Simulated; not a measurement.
In the unnamed program at the PBE level (PAW), BeTe in the zinc blende structure (F-43m) relaxes to a = 5.664 Å. Be has 4 nearest neighbours from 2.45 Å (tetrahedral); Te has 4 nearest neighbours from 2.45 Å (tetrahedral). Its formation energy from the elements is -0.36 eV/atom, with no fitted shifts.

It is gapped at this level: 2.03 eV (indirect). The valence maximum lies at Γ and the conduction minimum at X (3 equivalent valleys). Gap from PBE with spin–orbit coupling: 1.74 eV. Electrons at the band edge weigh 0.26, 0.26, 1.9 mₑ (principal values).

An equation-of-state fit gives a bulk modulus of 56.4 GPa.

Measured, for comparison: gap (eV) 2.80 [temperature not stated; as given in arXiv:1807.05623] against 2.03 (1.74 with spin–orbit coupling); a (Å) 5.626 [temperature not stated; as given in Fabio Bernardini, Maria Peressi, Vincenzo Fiorentini, Physical review. B, Condensed matter (2000), arXiv:cond-mat/0007180] against 5.664; B₀ (GPa) 67.0 [room temperature; as given in arXiv:2303.01780] against 56.4. The calculation is for a static lattice.

The PBE relaxation kept the symmetry of its start. The references are the lowest solids computed at this level, not always the standard phases. Spin–orbit coupling is left out wherever it is not named.

Potentials: the earlier of the program's two PAW sets.
